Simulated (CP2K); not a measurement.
# F2OS (thionyl fluoride): a chain of runs

We compute a geometry optimisation (PM6), then vibrational wavenumbers of F2OS (thionyl fluoride). 

The calculation is run with CP2K 2026.2.

**Experimental background.**

From NIST-JANAF tables, for the gas at 298.15 K: heat of formation -130 kcal/mol.

The runs below try to reproduce these values; the comparison stands at the end.

**1. The molecule**

F2OS has 4 atoms, charge 0, and is taken as a singlet. As SMILES, `O=S(F)F`. The shape is that of a PBE0-D4/def2-TZVP optimisation. The run starts from this shape.

Bond lengths: O1–S2 1.419 Å, S2–F3 1.588 Å, S2–F4 1.588 Å. Angles: O1–S2–F3 106.5°, O1–S2–F4 106.4°, F3–S2–F4 93.0°.

**2. A structure relaxation at PM6 (run 1)**

Contents of qs.inp:

```
&global
 project_name qs
 run_type GEO_OPT
 print_level LOW
&end global

&force_eval
 method Quickstep
 &dft
  charge 0
  multiplicity 1
  &qs
   method PM6
   eps_default 1.0E-10
   &se
    &coulomb
     cutoff [angstrom] 50
     rc_range [angstrom] 0
    &end coulomb
    &exchange
     cutoff [angstrom] 50
     rc_range [angstrom] 0
    &end exchange
   &end se
  &end qs
  &poisson
   periodic NONE
   poisson_solver ANALYTIC
  &end poisson
  &scf
   scf_guess ATOMIC
   eps_scf 1.0E-07
   max_scf 80
   added_mos 8
   &diagonalization
    algorithm STANDARD
   &end diagonalization
   &mixing
    method DIRECT_P_MIXING
    alpha 0.4
   &end mixing
  &end scf
  &print
   &moments
    periodic F
    reference COM
    max_moment 1
   &end moments
   &mulliken OFF
   &end mulliken
   &hirshfeld OFF
   &end hirshfeld
  &end print
 &end dft
 &subsys
  &cell
   abc [angstrom] 12.1 11.2 12.3
   periodic NONE
  &end cell
  &coord
   O      0.932400     0.066600    -1.017800
   S     -0.151300    -0.426200    -0.245700
   F     -1.124400     0.804200     0.000400
   F      0.343300    -0.444600     1.263100
  &end coord
  &topology
   &center_coordinates
   &end center_coordinates
  &end topology
 &end subsys
&end force_eval

&motion
 &geo_opt
  optimizer BFGS
  max_iter 100
  max_force 1.0E-04
  rms_force 6.7E-05
 &end geo_opt
 &print
  &trajectory
   &each
    geo_opt 1
   &end each
  &end trajectory
  &forces ON
   &each
    geo_opt 1
   &end each
  &end forces
  &restart OFF
  &end restart
  &restart_history OFF
  &end restart_history
 &end print
&end motion
```

Run with:

```console
$ OMP_NUM_THREADS=1 cp2k.psmp -i qs.inp -o qs.out
```

The log of the run, shortened:

```text
CP2K| version string:                                       CP2K version 2026.2
[...]
 GLOBAL| Method name                                                        CP2K
[...]
 GLOBAL| Run type                                                        GEO_OPT
[...]
 OPT| Total energy [hartree]                                      -51.7347980660
[...]
 OPT| Total energy [hartree]                                      -51.7351982568
[...]
  *** SCF run converged in    12 steps ***
[...]
  *** SCF run converged in     3 steps ***
[...]
 SE_DIPOLE| Moment [Debye]          1.88662330       2.65334065       0.43136295
 SE_DIPOLE| Derivative [a.u.]       0.00000000       0.00000000       0.00000000
 ENERGY| Total FORCE_EVAL ( QS ) energy [hartree]            -51.735407258710552
[...]
```

It took 0.67 s on 1 thread of Arm Neoverse N1, shared host; peak memory 0.14 GiB.

Steps, from the record of the run:

| step | energy from the first frame kept (eV) | largest force (eV/Å) |
| --- | --- | --- |
| 1 | 0.0000 | 0.5085 |
| 2 | -0.0054 | 0.0862 |
| 3 | -0.0056 | 0.0628 |
| 4 | -0.0057 | 0.0415 |
| 5 | -0.0057 | 0.0084 |
| 6 | -0.0057 | 0.0074 |
| 7 | -0.0057 | 0.0038 |
| 8 | -0.0057 | 0.0038 |

After the run. Bond lengths: O1–S2 1.433 Å, S2–F3 1.587 Å, S2–F4 1.587 Å. Angles: O1–S2–F3 107.8°, O1–S2–F4 107.8°, F3–S2–F4 89.3°.

**3. The harmonic vibrations at PM6 (run 2)**

Contents of molecule.xyz:

```xyz
4

O      7.096458     5.482016     4.983769
S      6.002850     4.989822     5.768090
F      5.031621     6.209224     6.067291
F      6.453071     4.999739     7.290250
```

Contents of run.py:

```python
import numpy as np
from ase.io import read
from ase.calculators.cp2k import CP2K
from ase.vibrations import Vibrations
from ase.thermochemistry import IdealGasThermo

atoms = read("molecule.xyz")
atoms.set_cell([12.1, 11.2, 12.3])
atoms.center()
template = """
&FORCE_EVAL
  METHOD Quickstep
  &DFT
    &QS
      METHOD PM6
      EPS_DEFAULT 1.0E-10
      &SE
        &COULOMB
          CUTOFF [angstrom] 50
          RC_RANGE [angstrom] 0
        &END COULOMB
        &EXCHANGE
          CUTOFF [angstrom] 50
          RC_RANGE [angstrom] 0
        &END EXCHANGE
      &END SE
    &END QS
    &POISSON
      PERIODIC NONE
      POISSON_SOLVER ANALYTIC
    &END POISSON
    &SCF
      SCF_GUESS ATOMIC
      EPS_SCF 1.0E-08
      MAX_SCF 80
      ADDED_MOS 8
      &DIAGONALIZATION
        ALGORITHM STANDARD
      &END DIAGONALIZATION
      &MIXING
        METHOD DIRECT_P_MIXING
        ALPHA 0.4
      &END MIXING
    &END SCF
    &PRINT
      &MOMENTS
        PERIODIC F
        REFERENCE COM
        MAX_MOMENT 1
      &END MOMENTS
      &MULLIKEN OFF
      &END MULLIKEN
      &HIRSHFELD OFF
      &END HIRSHFELD
    &END PRINT
  &END DFT
  &SUBSYS
  &END SUBSYS
&END FORCE_EVAL
"""
calculator = CP2K(command="cp2k.psmp -s", label="job", inp=template, basis_set=None, basis_set_file=None, potential_file=None, pseudo_potential=None, xc=None, cutoff=None, max_scf=None, charge=None, uks=False,
            force_eval_method=None, print_level="LOW", poisson_solver=None, stress_tensor=False)
atoms.calc = calculator
energy = atoms.get_potential_energy()
print(f"energy {energy:.6f} eV")
vib = Vibrations(atoms, delta=0.005)
vib.run()
vib.summary()
modes = vib.get_energies()[-6:]
thermo = IdealGasThermo(vib_energies=modes, potentialenergy=energy, atoms=atoms, geometry="nonlinear", symmetrynumber=1, spin=0, ignore_imag_modes=True)
thermo.get_gibbs_energy(temperature=298.15, pressure=101325.0)
```

Run with:

```console
$ OMP_NUM_THREADS=1 python run.py
```

The log of the run:

```text
energy -1407.792026 eV
---------------------
  #    meV     cm^-1
---------------------
  0    0.0i      0.2i
  1    0.0i      0.1i
  2    0.0i      0.1i
  3    0.4       3.2
  4    0.5       4.2
  5    0.6       4.6
  6   28.1     226.5
  7   32.7     263.7
  8   44.3     357.4
  9   63.5     512.4
 10   79.6     642.2
 11  140.0    1129.2
---------------------
Zero-point energy: 0.195 eV
Enthalpy components at T = 298.15 K:
===============================
Enthalpy components at T = 298.15 K:
===============================
E_pot              -1407.792 eV
E_ZPE                  0.194 eV
Cv_trans (0->T)        0.039 eV
Cv_rot (0->T)          0.039 eV
Cv_vib (0->T)          0.047 eV
-------------------------------
U                  -1407.474 eV
===============================
(C_v -> C_p)           0.026 eV
-------------------------------
H                  -1407.448 eV
===============================

Entropy components at T = 298.15 K and P = 101325.0 Pa:
=================================================
{"":15s}{"S":13s}     {"T*S:13s}
S_trans (1 bar)    0.0017041 eV/K        0.508 eV
S_rot              0.0010547 eV/K        0.314 eV
S_elec             0.0000000 eV/K        0.000 eV
S_vib              0.0002490 eV/K        0.074 eV
S (1 bar -> P)    -0.0000011 eV/K       -0.000 eV
-------------------------------------------------
S                  0.0030066 eV/K        0.896 eV
=================================================

Free energy components at T = 298.15 K and P = 101325.0 Pa:
=======================
    H      -1407.448 eV
 -T*S         -0.896 eV
-----------------------
    G      -1408.345 eV
=======================
```

job.out, shortened:

```text
CP2K| version string:                                       CP2K version 2026.2
[...]
 GLOBAL| Method name                                                        CP2K
[...]
 GLOBAL| Run type                                                   ENERGY_FORCE
[...]
 *** WARNING in qs_kind_types.F:2264 :: Information provided in the input ***
 *** file regarding BASIS for KIND <O> will be ignored!                   ***
 *** WARNING in qs_kind_types.F:2264 :: Information provided in the input ***
 *** file regarding BASIS for KIND <S> will be ignored!                   ***
 *** WARNING in qs_kind_types.F:2264 :: Information provided in the input ***
 *** file regarding BASIS for KIND <F> will be ignored!                   ***
[...]
    22 DIIS/Diag.  0.17E-07    0.0     0.00000001       -51.7353992265 -7.11E-15
[...]
  *** SCF run converged in    23 steps ***
  Core-core repulsion energy [eV]:                           1583.40396950351374
  Core Hamiltonian energy [eV]:                             -2369.82941366493969
  Two-electron integral energy [eV]:                        -1242.73272632534258
  Electronic energy [eV]:                                   -2991.19577682761110
  Total energy [eV]:                                        -1407.79180732409714
  Atomic reference energy [eV]:                              1402.28580000149122
  Heat of formation [kcal/mol]:                              -126.97155528567524
[...]
 SE_DIPOLE| Moment [Debye]          1.88746515       2.65747982       0.44903054
 SE_DIPOLE| Derivative [a.u.]       0.00000000       0.00000000       0.00000000
 ENERGY| Total FORCE_EVAL ( QS ) energy [hartree]            -51.735399226486052
[...]
 Number of electrons:                                                         26
[...]
     5 DIIS/Diag.  0.43E-03    0.0     0.00043
```

It took 3.9 s on 1 thread of Arm Neoverse N1, shared host; peak memory 0.14 GiB.

**4. Results**

```
                                                             quantity             value
                                  run 1, PM6: total energy at the end      -51.73541 Eh
                                            run 1, PM6: dipole moment            3.28 D
                                        run 1, PM6: heat of formation   -127.0 kcal/mol
                                             run 2, PM6: total energy      -51.73540 Eh
                               run 2, PM6: lowest harmonic wavenumber          226 cm⁻¹
                              run 2, PM6: highest harmonic wavenumber         1129 cm⁻¹
                                        run 2, PM6: zero-point energy       18.7 kJ/mol
run 2, PM6: ideal-gas entropy at 298.15 K (symmetry number 1 as used)  69.3 cal/(mol K)
```

The optimisation (run 1, PM6) took 7 steps. The measured heat of formation at 298 K is -130.0 kcal/mol (NIST-JANAF tables); the method is off by +3.0 kcal/mol. All 6 modes are real, so the shape is a minimum at this level.
